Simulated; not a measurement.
# SiH₂ (triplet): one geometry, many settings at distance H1–H2 along a hydrogen transfer = 0.883 Å

Aim: run SiH₂ (triplet) at one geometry under a spread of methods and options, and see what each costs and gives.

Computed with an electronic-structure code, Gaussian basis. Level: the settings change from run to run.

8 further runs of the same task are left out: 7 that didn't finish, 1 set aside as unsound or not needed.

### Step 1. What is computed

The geometry derives from fragments relaxed apart (PBE0/def2-TZVP) and kept rigid, so it is no stationary point. A hydrogen atom is moved between rigid fragments.

3 atoms, charge 0, spin multiplicity 3.

Atoms are counted from 1 here; the program's logs count them from 0.

Bond lengths: H2–Si3 1.624 Å.

Coordinates:

```xyz
3
H2Si
H     0.0000    0.0000   -1.1300
H     0.0000    0.0000   -0.2470
Si    0.0000    0.0000    1.3770
```

### Step 2. CCSD(T) on UHF/cc-pVDZ

The input, in.yaml:

```yaml
crystal:
  periodic: [false, false, false]
  atoms:
    - {symbol: H, position_ang: [0.000000, 0.000000, -1.130000]}
    - {symbol: H, position_ang: [0.000000, 0.000000, -0.247000]}
    - {symbol: Si, position_ang: [0.000000, 0.000000, 1.377000]}
basis:
  gaussian: {orbitals: cc-pVDZ}
magnetization: {spin_polarized: true, initial_magnetization: 2}
hamiltonian: {pseudopotentials: {relativity: none}}
correlation: {method: ccsd_t, electrons: outside_noble_gas}
accuracy: high
```

The run is started by

```
$ dft run in.yaml --threads 1 --pin off --events-out ev --progress --plain --max-ram 2393MiB
```

Standard output:

```text
Functional definition: HF
  name "HF"
  cite "Fock, Z. Phys. 61, 126 (1930) doi:10.1007/BF01340294"
  parent pbe
  exchange = exact_x
  correlation = 0
505 factors; integrals over basis functions are off by at most 3.4e-9 eV
mean field evaluation 1: about -7889.1240 eV, gradient 6.3e0 eV
mean field evaluation 2: about -7889.1275 eV, gradient 6.3e0 eV
mean field evaluation 4: about -7889.6418 eV, gradient 4.7e-1 eV
mean field evaluation 8: about -7889.6473 eV, gradient 2.8e-3 eV
mean field evaluation 16: about -7889.5839 eV, gradient 1.8e0 eV
mean field evaluation 32: about -7889.0884 eV, gradient 5.1e-1 eV
mean field evaluation 64: about -7889.0519 eV, gradient 1.0e-3 eV
mean field evaluation 96: about -7889.0519 eV, gradient 1.8e-3 eV
mean field evaluation 128: about -7888.9657 eV, gradient 2.3e0 eV
mean field -7889.64732250 eV, -289.9391913067 hartree, gradient 2.6e-8 eV, S^2 2.021821; 9 other end points of the search recorded, 0 dependent functions left out
determinant -7889.64732250 eV, -289.9391913067 hartree, with singles and doubles -7892.61576749 eV, -290.0482796481 hartree
determinant -7889.05194057 eV, -289.9173114245 hartree, with singles and doubles -7891.97741034 eV, -290.0248204555 hartree
5 core orbitals not correlated: weight in the atoms' cores, before any rotation towards them, 1.000 or more for the frozen orbitals, at most 0.000 for the correlated occupied ones
reference -7889.64732250 eV, -289.9391913067 hartree; 4, 2 occupied and 19, 21 virtual orbitals, 505 factors
second order -2.22142249 eV of doubles, -0.00000000 eV of singles
cycle   1  -2.96814396 eV  change    3.0e-4 eV  update   4.8e-4
cycle   2  -2.96787053 eV  change    2.7e-4 eV  update   3.5e-4
cycle   3  -2.96791789 eV  change   -4.7e-5 eV  update   1.3e-4
cycle   4  -2.96796777 eV  change   -5.0e-5 eV  update   5.5e-5
cycle   5  -2.96800979 eV  change   -4.2e-5 eV  update   2.3e-5
cycle   6  -2.96801908 eV  change   -9.3e-6 eV  update   1.0e-5
cycle   7  -2.96801026 eV  change    8.8e-6 eV  update   3.1e-6
cycle   8  -2.96800729 eV  change    3.0e-6 eV  update   7.9e-7
cycle   9  -2.96800762 eV  change   -3.3e-7 eV  update   3.0e-7
cycle  10  -2.96800742 eV  change    2.0e-7 eV  update   8.8e-8
cycle  11  -2.96800740 eV  change    1.7e-8 eV  update   3.9e-8
cycle  12  -2.96800740 eV  change   7.6e-10 eV  update   1.6e-8
cycle  13  -2.96800726 eV  change    1.4e-7 eV  update   5.1e-8
cycle  14  -2.96800723 eV  change    2.8e-8 eV  update   1.7e-8
cycle  15  -2.96800724 eV  change   -1.5e-9 eV  update   4.5e-9
cycle  16  -2.96800724 eV  change  -9.0e-10 eV  update   1.7e-9
cycle  17  -2.96800724 eV  change   4.0e-10 eV  update  6.4e-10
perturbative correction -0.06033352 eV, -0.0022172161 hartree
Total energy: -7892.67566326 eV, -290.0504807769 hartree
```

Run time: 0.76 s. Hardware: 1 thread of Arm Neoverse V2, shared host.

From the report: ⟨S²⟩ of the determinant 2.022 (pure triplet: 2.00); correlation -3.0283 eV; T1 0.016; largest double amplitude 0.11.

### Step 3. CASCI(6,6)/cc-pVDZ

The input, in.yaml:

```yaml
crystal:
  periodic: [false, false, false]
  atoms:
    - {symbol: H, position_ang: [0.000000, 0.000000, -1.130000]}
    - {symbol: H, position_ang: [0.000000, 0.000000, -0.247000]}
    - {symbol: Si, position_ang: [0.000000, 0.000000, 1.377000]}
basis:
  gaussian: {orbitals: cc-pVDZ}
magnetization: {spin_polarized: false, initial_magnetization: 2}
correlation: {active_space: {window: {electrons: 6, orbitals: 6}, fixed_orbitals: true, states: [{multiplicity: 3, weights: [0.5, 1, 1]}]}}
```

Launched as before.

Standard output:

```text
Functional definition: HF
  name "HF"
  cite "Fock, Z. Phys. 61, 126 (1930) doi:10.1007/BF01340294"
  parent pbe
  exchange = exact_x
  correlation = 0
477 factors; integrals over basis functions are off by at most 2.6e-7 eV
mean field evaluation 1: about -7889.0800 eV, gradient 7.6e0 eV
mean field evaluation 2: about -7889.0804 eV, gradient 7.6e0 eV
mean field evaluation 4: about -7889.5134 eV, gradient 3.9e-1 eV
mean field evaluation 8: about -7889.5143 eV, gradient 5.8e-5 eV
mean field evaluation 16: about -7888.8212 eV, gradient 1.8e-5 eV
mean field evaluation 32: about -7888.8216 eV, gradient 4.9e-3 eV
mean field -7889.51426089 eV, -289.9343013830 hartree, gradient 2.5e-7 eV, S^2 2.000000; 7 other end points of the search recorded, 0 dependent functions left out
reference -7889.51426089 eV, -289.9343013830 hartree; 9, 7 occupied and 19, 21 virtual orbitals, 477 factors
state -7890.00587347 eV, -289.9523678120 hartree
state -7889.04471234 eV, -289.9170457920 hartree
state -7889.04471234 eV, -289.9170457920 hartree
Total energy: -7889.23694457 eV, -289.9241101960 hartree
```

Wall time 0.27 s (1 thread of Arm Neoverse V2, shared host).

From the report: 104 determinants; active occupations (of the averaged states) 1.99, 1.96, 0.81, 0.61, 0.61, 0.01.

### Step 4. BCCD on UHF/def2-SVP

The input, in.yaml:

```yaml
crystal:
  periodic: [false, false, false]
  atoms:
    - {symbol: H, position_ang: [0.000000, 0.000000, -1.130000]}
    - {symbol: H, position_ang: [0.000000, 0.000000, -0.247000]}
    - {symbol: Si, position_ang: [0.000000, 0.000000, 1.377000]}
basis:
  gaussian: {orbitals: def2-SVP}
magnetization: {spin_polarized: true, initial_magnetization: 2}
hamiltonian: {pseudopotentials: {relativity: scalar}}
correlation: {method: bccd, electrons: valence}
scf: {lower_state_search: light}
output: {forces: true}
```

Same command.

Standard output:

```text
Functional definition: HF
  name "HF"
  cite "Fock, Z. Phys. 61, 126 (1930) doi:10.1007/BF01340294"
  parent pbe
  exchange = exact_x
  correlation = 0
272 factors; integrals over basis functions are off by at most 1.2e-3 eV
mean field evaluation 1: about -7901.3601 eV, gradient 6.3e0 eV
mean field evaluation 2: about -7901.3601 eV, gradient 6.3e0 eV
mean field evaluation 4: about -7901.8686 eV, gradient 4.8e-1 eV
mean field evaluation 8: about -7901.8735 eV, gradient 4.1e-7 eV
mean field evaluation 16: about -7901.2842 eV, gradient 7.1e-1 eV
mean field evaluation 32: about -7900.4591 eV, gradient 6.3e0 eV
mean field evaluation 64: about -7901.2903 eV, gradient 1.3e-3 eV
mean field evaluation 96: about -7901.8717 eV, gradient 1.1e-1 eV
mean field -7901.87350055 eV, -290.3884950630 hartree, gradient 6.1e-7 eV, S^2 2.021809; 9 other end points of the search recorded, 0 dependent functions left out
determinant -7901.87350055 eV, -290.3884950630 hartree, with singles and doubles -7904.75835925 eV, -290.4945116649 hartree
determinant -7901.29029291 eV, -290.3670625775 hartree, with singles and doubles -7904.14932748 eV, -290.4721301600 hartree
5 core orbitals not correlated: weight in the atoms' cores, before any rotation towards them, 1.000 or more for the frozen orbitals, at most 0.000 for the correlated occupied ones
reference -7901.87350055 eV, -290.3884950630 hartree; 4, 2 occupied and 19, 21 virtual orbitals, 272 factors
second order -2.16432835 eV of doubles, -0.00000000 eV of singles
cycle   1  -2.88291898 eV  change    1.9e-3 eV  update   3.4e-3
cycle   2  -2.88115151 eV  change    1.8e-3 eV  update   1.3e-3
cycle   3  -2.88025435 eV  change    9.0e-4 eV  update   8.2e-4
cycle   4  -2.88045074 eV  change   -2.0e-4 eV  update   3.8e-4
cycle   5  -2.88064591 eV  change   -2.0e-4 eV  update   1.5e-4
cycle   6  -2.88065812 eV  change   -1.2e-5 eV  update   7.2e-5
cycle   7  -2.88064398 eV  change    1.4e-5 eV  update   3.5e-5
cycle   8  -2.88063612 eV  change    7.9e-6 eV  update   1.6e-5
cycle   9  -2.88063472 eV  change    1.4e-6 eV  update   6.5e-6
cycle  10  -2.88063470 eV  change    2.4e-8 eV  update   2.3e-6
cycle  11  -2.88063543 eV  change   -7.3e-7 eV  update   8.3e-7
cycle  12  -2.88063571 eV  change   -2.8e-7 eV  update   2.4e-7
the calculation of the forces begins
Total energy: -7904.75413626 eV, -290.4943564728 hartree
Relativity: scalar
Atom 0 at     0.000000     0.000000    -1.130000 Å, force     0.000000     0.000000     2.367040 eV/Å
Atom 1 at     0.000000     0.000000    -0.247000 Å, force    -0.000000    -0.000000    -4.427849 eV/Å
Atom 2 at     0.000000     0.000000     1.377000 Å, force     0.000000     0.000000     2.060810 eV/Å
Dipole moment:    -0.000000     0.000000    -0.312080 e Å
```

Wall time 0.85 s (1 thread of Arm Neoverse V2, shared host).

From the report: ⟨S²⟩ of the determinant 2.022 (pure triplet: 2.00); correlation -2.8806 eV; largest double amplitude 0.11.

### Step 5. CASSCF(4,5)/6-31G*

The input, in.yaml:

```yaml
crystal:
  periodic: [false, false, false]
  atoms:
    - {symbol: H, position_ang: [0.000000, 0.000000, -1.130000]}
    - {symbol: H, position_ang: [0.000000, 0.000000, -0.247000]}
    - {symbol: Si, position_ang: [0.000000, 0.000000, 1.377000]}
basis:
  gaussian: {orbitals: "6-31G*"}
magnetization: {spin_polarized: false, initial_magnetization: 2}
correlation: {active_space: {window: {electrons: 4, orbitals: 5}, states: [{multiplicity: 3, weights: [1, 0.5, 1]}]}}
accuracy: high
scf: {lower_state_search: off}
```

The command is unchanged.

Standard output:

```text
Functional definition: HF
  name "HF"
  cite "Fock, Z. Phys. 61, 126 (1930) doi:10.1007/BF01340294"
  parent pbe
  exchange = exact_x
  correlation = 0
these checks for a lower state are left out or cut short: stability, starts, cluster_reference, orbital_swaps, neighbouring_geometries, increment
385 factors; integrals over basis functions are off by at most 4.5e-9 eV
mean field evaluation 1: about -7888.4741 eV, gradient 7.9e0 eV
mean field evaluation 2: about -7888.4743 eV, gradient 7.9e0 eV
mean field evaluation 4: about -7888.9349 eV, gradient 4.0e-1 eV
mean field evaluation 8: about -7888.9356 eV, gradient 1.1e-4 eV
mean field -7888.93563656 eV, -289.9130373309 hartree, gradient 9.3e-9 eV, S^2 2.000000; 0 other end points of the search recorded, 0 dependent functions left out
reference -7888.93563656 eV, -289.9130373309 hartree; 9, 7 occupied and 14, 16 virtual orbitals, 385 factors
state -7889.38438541 eV, -289.9295285469 hartree
state -7888.73262062 eV, -289.9055766327 hartree
state -7888.73262062 eV, -289.9055766327 hartree
an earlier search ended where averaged states of different weights were degenerate, so these states were given the mean of their weights and the orbitals were optimised with it
Total energy: -7888.99332653 eV, -289.9151573984 hartree
Checks for a lower state left out: stability, starts, cluster_reference, orbital_swaps, neighbouring_geometries, increment
```

Run time: 0.36 s. Hardware: 1 thread of Arm Neoverse V2, shared host.

From the report: 100 determinants; active occupations (of the averaged states) 1.95, 0.71, 0.71, 0.62, 0.01.

### Step 6. The runs in one table

```
                                      level         correlated  functions  energy (eV)    time
                     CCSD(T) on UHF/cc-pVDZ  outside noble gas         28   -7892.6757  0.76 s
CASCI(6,6)/cc-pVDZ (mean of several states)                            28   -7889.2369  0.27 s
      BCCD on UHF/def2-SVP (relativity set)            valence         28   -7904.7541  0.85 s
CASSCF(4,5)/6-31G* (mean of several states)                            23   -7888.9933  0.36 s
```

### Step 7. Summary of results

```
quantity                                                value
    runs                                                    4
quickest  CASCI(6,6)/cc-pVDZ (mean of several states), 0.27 s
 slowest        BCCD on UHF/def2-SVP (relativity set), 0.85 s
```

Total energies in different bases, with other cores or another treatment of relativity can't be set against each other. BCCD on UHF/def2-SVP (relativity set) took 3 times as long as CASCI(6,6)/cc-pVDZ (mean of several states); the jobs differ in more than the method.
